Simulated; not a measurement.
For rock-salt KCl, PBE-D4 (plane waves, PAW) gives:

| Property | Result |
|---|---|
| lattice constant a | 6.310 Å |
| enthalpy of formation | -2.059 eV/atom |

The PBE-D4 formation enthalpy (static lattice, from bcc K and Cl₂ gas) rests on a relaxed geometry in which a distance lies near a switch of the dispersion term, which can move that geometry.

### Question
What does r²SCAN (PAW) give for the same quantities?

### Answer

- lattice constant a: 6.293 Å (drops by 0.3 %)
- formation enthalpy: -2.238 eV/atom (moves by -0.179 eV/atom)

For comparison: lattice constant a 6.248 Å (measured, low temperature, zero-point motion not removed; as tabulated in Doll and Stoll (1997), arXiv:cond-mat/9707218); formation enthalpy -2.263 eV/atom (measured, 298 K, not corrected to a static lattice; as tabulated in Friedrich et al. (2018), arXiv:1811.08952).

Changes are worked out from the printed values.

Unless a cell is named, each level is at its own relaxed cell (PBE-D4 31.41, r²SCAN 31.15 Å³/atom).

The program's density-functional and Hartree–Fock values are scalar-relativistic unless marked +SOC, with PAW data made under PBE.
